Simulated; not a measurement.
We consider fcc Ag, described by BLYP (PAW).

Settings: plane-wave cutoff 520 eV, 24×24×24 k mesh, Fermi–Dirac smearing 0.05 eV, no spin polarisation, scalar-relativistic PAW data made under PBE.

Energies at three volumes about the minimum:

| V (Å³/atom) | E − E_lowest (meV/atom) |
|---|---|
| 18.879 | 1.78 |
| 19.264 | 0.00 |
| 19.649 | 1.54 |

Task: Fit a parabola by hand: where is the minimum, what lattice constant follows, and what is the bulk modulus?

Result: Slopes: (0.00 − 1.78)/(19.264 − 18.879) = -4.623 and (1.54 − 0.00)/(19.649 − 19.264) = 4.000 meV/Å³. Curvature E″ = 2 × (4.000 − (-4.623))/(19.649 − 18.879) = 22.397 meV/Å⁶. From the middle of the first interval, the slope vanishes at V0 = 19.0715 − (-4.623)/22.397 = 19.278 Å³/atom. B = V0 E″ = 19.278 × 22.397 meV/Å³ × 0.1602 GPa per meV/Å³ = 69.2 GPa. With 4 atoms in the cube, a = (4 × 19.278)^(1/3) = 4.256 Å. The full Birch–Murnaghan fit to all volumes gives V0 = 19.269 Å³/atom and B0 = 68.9 GPa.

Measured, for comparison: bulk modulus 110 GPa (corrected for temperature and zero-point phonon effects, our sources range from 104 to 111; as tabulated in Levämäki et al. (2014), arXiv:1402.3671); lattice constant a 4.062 Å (static lattice: zero-point anharmonic expansion removed, our sources range from 4.056 to 4.063; as tabulated in Mejia-Rodriguez and Trickey (2018), arXiv:1807.09216). Computed (rounded) less measured: bulk modulus -37 % (-34 % to -38 % over the range).

Note: the cell's volume is over a tenth larger than the measured one. The phase is the same (fcc): BLYP is known to make heavier transition metals such as silver too large and too soft.
